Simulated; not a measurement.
# C₄H₆O₃: one molecule under many settings

How do the results and run time of C₄H₆O₃ respond when the settings are drawn wide?

The runs use an electronic-structure code, Gaussian basis; the settings change from run to run.

### Step 1. The relaxed structure

An earlier PBE0-D4 in a triple-zeta def2 set relaxation fixed the geometry.

SMILES `CC(=O)OC(C)=O`, 13 atoms, charge 0, spin multiplicity 1.

Atoms are counted from 1 here; the program's logs count them from 0.

Bond lengths: C1–C2 1.492 Å, C1–H8 1.091 Å, C1–H9 1.087 Å, C1–H10 1.093 Å, C2–O3 1.188 Å, C2–O4 1.383 Å, O4–C5 1.383 Å, C5–C6 1.492 Å, C5–O7 1.188 Å, C6–H11 1.087 Å, C6–H12 1.093 Å, C6–H13 1.091 Å. Angles: C2–C1–H8 110.3°, C2–C1–H9 109.7°, C2–C1–H10 109.0°, H8–C1–H9 110.6°, H8–C1–H10 107.3°, H9–C1–H10 109.9°, C1–C2–O3 126.9°, C1–C2–O4 110.1°, O3–C2–O4 122.9°, C2–O4–C5 120.4°, O4–C5–C6 110.1°, O4–C5–O7 122.9°, C6–C5–O7 126.9°, C5–C6–H11 109.7°, C5–C6–H12 109.0°, C5–C6–H13 110.3°, H11–C6–H12 109.9°, H11–C6–H13 110.6° and more.

Geometry (Å):

```xyz
13
C4H6O3
C     0.8577   -0.7275    2.0942
C     0.9115   -0.6920    0.6032
O     1.7207   -1.2112   -0.0943
O    -0.1748    0.0035    0.1048
C    -0.0821    0.6760   -1.0999
C    -1.4207    0.7384   -1.7570
O     0.9290    1.1598   -1.4930
H    -0.1330   -1.0386    2.4292
H     1.6194   -1.4045    2.4725
H     1.0305    0.2800    2.4803
H    -1.3757    1.3997   -2.6185
H    -1.7082   -0.2669   -2.0743
H    -2.1742    1.0833   -1.0472
```

### Step 2. B2PLYP/def2-TZVPD

Set apart from the defaults: multiplicity 3, atoms shaken by 0.15 Å, the search for lower states set to full.

Contents of in.yaml:

```yaml
crystal:
  periodic: [false, false, false]
  atoms:
    - {symbol: C, position_ang: [0.611203, -0.691544, 2.106815]}
    - {symbol: C, position_ang: [0.888679, -0.526885, 0.576203]}
    - {symbol: O, position_ang: [1.442418, -1.215925, -0.011384]}
    - {symbol: O, position_ang: [0.068783, 0.036225, 0.145054]}
    - {symbol: C, position_ang: [0.097800, 0.558894, -1.102065]}
    - {symbol: C, position_ang: [-1.357767, 0.679843, -1.765960]}
    - {symbol: O, position_ang: [0.800258, 0.911373, -1.489219]}
    - {symbol: H, position_ang: [-0.055777, -0.916793, 2.183516]}
    - {symbol: H, position_ang: [1.554378, -1.394518, 2.641038]}
    - {symbol: H, position_ang: [1.134355, -0.000768, 2.577252]}
    - {symbol: H, position_ang: [-1.124633, 1.495413, -2.453526]}
    - {symbol: H, position_ang: [-1.794387, -0.525311, -1.833939]}
    - {symbol: H, position_ang: [-1.971263, 1.177202, -1.087982]}
basis:
  gaussian: {orbitals: def2-TZVPD}
magnetization: {spin_polarized: true, initial_magnetization: 2}
hamiltonian: {xc: {name: B2PLYP}}
scf: {lower_state_search: full}
output: {forces: true}
```

The run is started by

```console
> dft run in.yaml --threads 2 --pin off --events-out ev --progress --plain --max-ram 32768MiB --backend cuda --devices 0, --max-vram 18GiB
```

The log of the run, shortened:

```text
Functional definition: B2PLYP
  name "B2PLYP"
  cite "Grimme, J. Chem. Phys. 124, 034108 (2006) doi:10.1063/1.2148954"
  cite "Becke, Phys. Rev. A 38, 3098 (1988) doi:10.1103/PhysRevA.38.3098"
  cite "Lee, Yang & Parr, Phys. Rev. B 37, 785 (1988) doi:10.1103/PhysRevB.37.785"
[...]
2137 factors; integrals over basis functions are off by at most 9.7e-4 eV
[...]
mean field -10344.16942944 eV, -380.1412150022 hartree, gradient 5.0e-6 eV, S^2 2.010889; 8 other end points of the search recorded, 0 dependent functions left out
7 core orbitals not correlated: weight in the atoms' cores, before any rotation towards them, 1.000 or more for the frozen orbitals, at most 0.000 for the correlated occupied ones
reference -10344.16963176 eV, -380.1412224371 hartree; 21, 19 occupied and 294, 296 virtual orbitals, 2137 factors
second order -41.40732182 eV of doubles, -0.00000000 eV of singles
[...]
Total energy: -10355.34960865 eV, -380.5520790098 hartree
Atom 0 at     0.611203    -0.691544     2.106815 Å, force    44.907249     7.750336    -4.325939 eV/Å
Atom 1 at     0.888679    -0.526885     0.576203 Å, force     6.978116     5.387820    22.495714 eV/Å
Atom 2 at     1.442418    -1.215925    -0.011384 Å, force    15.178598   -19.130084   -12.674959 eV/Å
Atom 3 at     0.068783     0.036225     0.145054 Å, force   -23.058441    12.477674    -5.819269 eV/Å
Atom 4 at     0.097800     0.558894    -1.102065 Å, force   -70.295688   -31.138274    32.534173 eV/Å
Atom 5 at    -1.357767     0.679843    -1.765960 Å, force     0.541853    -3.586133     1.463249 eV/Å
Atom 6 at     0.800258     0.911373    -1.489219 Å, force    71.149235    34.212792   -38.224937 eV/Å
Atom 7 at    -0.055777    -0.916793     2.183516 Å, force   -42.270343   -13.975979     5.430491 eV/Å
Atom 8 at     1.554378    -1.394518     2.641038 Å, force    -3.015491     0.267505    -1.669823 eV/Å
Atom 9 at     1.134355    -0.000768     2.577252 Å, force     0.737544     4.535608     1.536685 eV/Å
Atom 10 at    -1.124633     1.495413    -2.453526 Å, force    -0.590870    -1.189810    -1.455145 eV/Å
Atom 11 at    -1.794387    -0.525311    -1.833939 Å, force     1.142761     3.963614    -0.903254 eV/Å
Atom 12 at    -1.971263     1.177202    -1.087982 Å, force    -1.404523     0.424931     1.613015 eV/Å
Dipole moment:    -0.345275     0.182988     0.089451 e Å
```

Wall time 47 s (1 × H100 (card shared with other runs) with 2 threads of AMD EPYC 7R13, shared host); peak host memory 2.2 GiB.

Largest force 87.715 eV/Å, dipole 1.93 D, ⟨S²⟩ 2.011.

### Step 3. B3LYP/6-31G

This run has multiplicity 3.

Contents of in.yaml:

```yaml
crystal:
  periodic: [false, false, false]
  atoms:
    - {symbol: C, position_ang: [0.857694, -0.727522, 2.094180]}
    - {symbol: C, position_ang: [0.911478, -0.692011, 0.603181]}
    - {symbol: O, position_ang: [1.720701, -1.211246, -0.094258]}
    - {symbol: O, position_ang: [-0.174799, 0.003490, 0.104754]}
    - {symbol: C, position_ang: [-0.082144, 0.676027, -1.099909]}
    - {symbol: C, position_ang: [-1.420666, 0.738429, -1.756950]}
    - {symbol: O, position_ang: [0.928967, 1.159781, -1.492991]}
    - {symbol: H, position_ang: [-0.133019, -1.038577, 2.429180]}
    - {symbol: H, position_ang: [1.619391, -1.404485, 2.472526]}
    - {symbol: H, position_ang: [1.030528, 0.279981, 2.480321]}
    - {symbol: H, position_ang: [-1.375701, 1.399662, -2.618546]}
    - {symbol: H, position_ang: [-1.708241, -0.266882, -2.074260]}
    - {symbol: H, position_ang: [-2.174190, 1.083343, -1.047219]}
basis:
  gaussian: {orbitals: 6-31G}
magnetization: {spin_polarized: true, initial_magnetization: 2}
hamiltonian: {xc: {name: B3LYP}}
```

The run is started by

```console
> dft run in.yaml --threads 2 --pin off --events-out ev --progress --plain --max-ram 32768MiB --backend cpu
```

The log of the run, shortened:

```text
Functional definition: B3LYP
  name "B3LYP"
  cite "Stephens, Devlin, Chabalowski & Frisch, J. Phys. Chem. 98, 11623 (1994) doi:10.1021/j100096a001"
  cite "Becke, Phys. Rev. A 38, 3098 (1988) doi:10.1103/PhysRevA.38.3098"
  cite "Lee, Yang & Parr, Phys. Rev. B 37, 785 (1988) doi:10.1103/PhysRevB.37.785"
  cite "Vosko, Wilk & Nusair, Can. J. Phys. 58, 1200 (1980) doi:10.1139/p80-159"
[...]
925 factors; integrals over basis functions are off by at most 1.8e-4 eV
[...]
mean field -10378.85937505 eV, -381.4160469894 hartree, gradient 2.5e-5 eV, S^2 2.006753; 4 other end points of the search recorded, 0 dependent functions left out
reference -10378.85957450 eV, -381.4160543191 hartree; 28, 26 occupied and 47, 49 virtual orbitals, 925 factors
Total energy: -10378.85957450 eV, -381.4160543191 hartree
```

Wall time 7 s (2 threads of AMD EPYC 7R13, shared host).

⟨S²⟩ 2.007.

### Step 4. PBE0-DH/def2-mTZVP

Set apart from the defaults: charge -1, multiplicity 2, coordinates scaled by 1.12, density fitting with cc-pVTZ-jkfit, a point charge of 2.00 e beside it.

Contents of in.yaml:

```yaml
crystal:
  periodic: [false, false, false]
  atoms:
    - {symbol: C, position_ang: [0.960617, -0.814824, 2.345482]}
    - {symbol: C, position_ang: [1.020855, -0.775053, 0.675563]}
    - {symbol: O, position_ang: [1.927185, -1.356595, -0.105569]}
    - {symbol: O, position_ang: [-0.195775, 0.003909, 0.117324]}
    - {symbol: C, position_ang: [-0.092001, 0.757150, -1.231898]}
    - {symbol: C, position_ang: [-1.591146, 0.827040, -1.967784]}
    - {symbol: O, position_ang: [1.040443, 1.298955, -1.672150]}
    - {symbol: H, position_ang: [-0.148981, -1.163206, 2.720681]}
    - {symbol: H, position_ang: [1.813718, -1.573023, 2.769230]}
    - {symbol: H, position_ang: [1.154192, 0.313579, 2.777959]}
    - {symbol: H, position_ang: [-1.540785, 1.567622, -2.932771]}
    - {symbol: H, position_ang: [-1.913230, -0.298908, -2.323171]}
    - {symbol: H, position_ang: [-2.435092, 1.213344, -1.172886]}
basis:
  gaussian: {orbitals: def2-mTZVP, fitting: {mean_field: cc-pVTZ-jkfit}, point_charges: [{charge: 2.00, position_ang: [5.300, 0.735, -0.120]}]}
total_charge: -1
magnetization: {spin_polarized: true, initial_magnetization: 1}
hamiltonian: {xc: {name: PBE0-DH}}
```

Same command.

The log of the run, shortened:

```text
Functional definition: PBE0-DH
  name "PBE0-DH"
  cite "Brémond & Adamo, J. Chem. Phys. 135, 024106 (2011) doi:10.1063/1.3604569"
  cite "Perdew, Burke & Ernzerhof, Phys. Rev. Lett. 77, 3865 (1996) doi:10.1103/PhysRevLett.77.3865"
[...]
733 factors; integrals over basis functions are off by at most 1.9e-1 eV
[...]
mean field -10375.51133191 eV, -381.2930086735 hartree, gradient 9.7e-6 eV, S^2 0.765906; 2 other end points of the search recorded, 0 dependent functions left out
7 core orbitals not correlated: weight in the atoms' cores, before any rotation towards them, 1.000 or more for the frozen orbitals, at most 0.000 for the correlated occupied ones
reference -10375.51135614 eV, -381.2930095640 hartree; 21, 20 occupied and 138, 139 virtual orbitals, 733 factors
second order -41.15968943 eV of doubles, -0.00000000 eV of singles
Total energy: -10380.65631732 eV, -381.4820834000 hartree
```

Wall time 9.5 s (2 threads of AMD EPYC 7R13, shared host).

⟨S²⟩ 0.766.

### Step 5. wB97M-V/aug-cc-pVDZ

This run has charge +1, multiplicity 2.

Contents of in.yaml:

```yaml
crystal:
  periodic: [false, false, false]
  atoms:
    - {symbol: C, position_ang: [0.857694, -0.727522, 2.094180]}
    - {symbol: C, position_ang: [0.911478, -0.692011, 0.603181]}
    - {symbol: O, position_ang: [1.720701, -1.211246, -0.094258]}
    - {symbol: O, position_ang: [-0.174799, 0.003490, 0.104754]}
    - {symbol: C, position_ang: [-0.082144, 0.676027, -1.099909]}
    - {symbol: C, position_ang: [-1.420666, 0.738429, -1.756950]}
    - {symbol: O, position_ang: [0.928967, 1.159781, -1.492991]}
    - {symbol: H, position_ang: [-0.133019, -1.038577, 2.429180]}
    - {symbol: H, position_ang: [1.619391, -1.404485, 2.472526]}
    - {symbol: H, position_ang: [1.030528, 0.279981, 2.480321]}
    - {symbol: H, position_ang: [-1.375701, 1.399662, -2.618546]}
    - {symbol: H, position_ang: [-1.708241, -0.266882, -2.074260]}
    - {symbol: H, position_ang: [-2.174190, 1.083343, -1.047219]}
basis:
  gaussian: {orbitals: aug-cc-pVDZ}
total_charge: 1
magnetization: {spin_polarized: true, initial_magnetization: 1}
hamiltonian: {xc: {name: wB97M-V}}
```

Launched as before.

The log of the run, shortened:

```text
Functional definition: wB97M-V
  name "wB97M-V"
  cite "Mardirossian & Head-Gordon, J. Chem. Phys. 144, 214110 (2016) doi:10.1063/1.4952647"
  cite "Becke, J. Chem. Phys. 107, 8554 (1997) doi:10.1063/1.475007"
  cite "Vydrov & Van Voorhis, J. Chem. Phys. 133, 244103 (2010) doi:10.1063/1.3521275"
  # Of w^i u^j: cxij and so on, Table III.
[...]
  gx(w, u) = 1 - cx + cx01*u + cx10*w
  gss(w, u) = css00 + css04*u^4 + css10*w + css20*w^2 + css43*w^4*u^3
  gos(w, u) = cos00 + cos10*w + (cos20 + cos21*u)*w^2 + (cos60 + cos61*u)*w^6
[...]
      + integral(e_c_pw_mod_opposite_spin*gos(b97_w_opposite, b97_u_opposite)) + vv10(b, c)
1809 factors; their error is unknown
835 factors; integrals over basis functions are off by at most 1.8e-6 eV
[...]
mean field -10374.74726190 eV, -381.2649296186 hartree, gradient 2.3e-5 eV, S^2 0.760727; 4 other end points of the search recorded, 0 dependent functions left out
reference -10374.74734158 eV, -381.2649325468 hartree; 27, 26 occupied and 188, 189 virtual orbitals, 1809 factors
Total energy: -10374.74734158 eV, -381.2649325468 hartree
```

Run time: 80 s. Hardware: 2 threads of AMD EPYC 7R13, shared host; peak memory 1.8 GiB.

⟨S²⟩ 0.761.

### Step 6. CAM-B3LYP/cc-pVTZ

This run has multiplicity 3, density fitting with cc-pVTZ-jkfit, D3(BJ) dispersion, the search for lower states set to off.

Edit in.yaml of step 5 so:

```diff
@@ -17,5 +17,6 @@
 basis:
-  gaussian: {orbitals: aug-cc-pVDZ}
-total_charge: 1
-magnetization: {spin_polarized: true, initial_magnetization: 1}
-hamiltonian: {xc: {name: wB97M-V}}
+  gaussian: {orbitals: cc-pVTZ, fitting: {mean_field: cc-pVTZ-jkfit}}
+magnetization: {spin_polarized: true, initial_magnetization: 2}
+hamiltonian: {xc: {name: CAM-B3LYP}, dispersion: d3bj}
+scf: {lower_state_search: off}
+output: {forces: true}
```

The run is started by

```console
> dft run in.yaml --threads 2 --pin off --events-out ev --progress --plain --max-ram 32768MiB --backend cuda --devices 0, --max-vram 18GiB
```

The log of the run, shortened:

```text
Functional definition: CAM-B3LYP
  name "CAM-B3LYP"
  cite "Yanai, Tew & Handy, Chem. Phys. Lett. 393, 51 (2004) doi:10.1016/j.cplett.2004.06.011"
  cite "Iikura, Tsuneda, Yanai & Hirao, J. Chem. Phys. 115, 3540 (2001) doi:10.1063/1.1383587"
  cite "Becke, Phys. Rev. A 38, 3098 (1988) doi:10.1103/PhysRevA.38.3098"
  cite "Lee, Yang & Parr, Phys. Rev. B 37, 785 (1988) doi:10.1103/PhysRevB.37.785"
  cite "Vosko, Wilk & Nusair, Can. J. Phys. 58, 1200 (1980) doi:10.1139/p80-159"
[...]
  # Exact exchange under (alpha + beta erf(omega r))/r, Becke's under what is left of 1/r.
[...]
733 factors; integrals over basis functions are off by at most 6.9e-1 eV
733 factors; integrals over basis functions are off by at most 4.9e-7 eV
[...]
mean field -10382.04285754 eV, -381.5330378133 hartree, gradient 2.5e-6 eV, S^2 2.007329; 0 other end points of the search recorded, 0 dependent functions left out
[...]
Atom 5 at    -1.420666     0.738429    -1.756950 Å, force     0.332623     0.155083    -0.478727 eV/Å
Atom 6 at     0.928967     1.159781    -1.492991 Å, force     7.883135     3.639968    -3.039543 eV/Å
Atom 7 at    -0.133019    -1.038577     2.429180 Å, force     0.085057     0.028975    -0.025473 eV/Å
Atom 8 at     1.619391    -1.404485     2.472526 Å, force    -0.073462     0.045627    -0.049612 eV/Å
Atom 9 at     1.030528     0.279981     2.480321 Å, force    -0.005217    -0.115680    -0.006503 eV/Å
Atom 10 at    -1.375701     1.399662    -2.618546 Å, force    -0.207985    -0.029239    -0.021202 eV/Å
Atom 11 at    -1.708241    -0.266882    -2.074260 Å, force    -0.077026    -0.024084    -0.208844 eV/Å
Atom 12 at    -2.174190     1.083343    -1.047219 Å, force     0.020364     0.181109     0.038972 eV/Å
Dipole moment:    -0.466727     0.167756     0.310820 e Å
Checks for a lower state left out: stability, starts, cluster_reference, orbital_swaps, neighbouring_geometries, increment
```

Run time: 14 s. Hardware: 1 × H100 (card shared with other runs) with 2 threads of AMD EPYC 7R13, shared host; peak host memory 0.84 GiB.

Largest force 9.952 eV/Å, dipole 2.81 D, ⟨S²⟩ 2.007.

(Continued in part 2 of 2.)
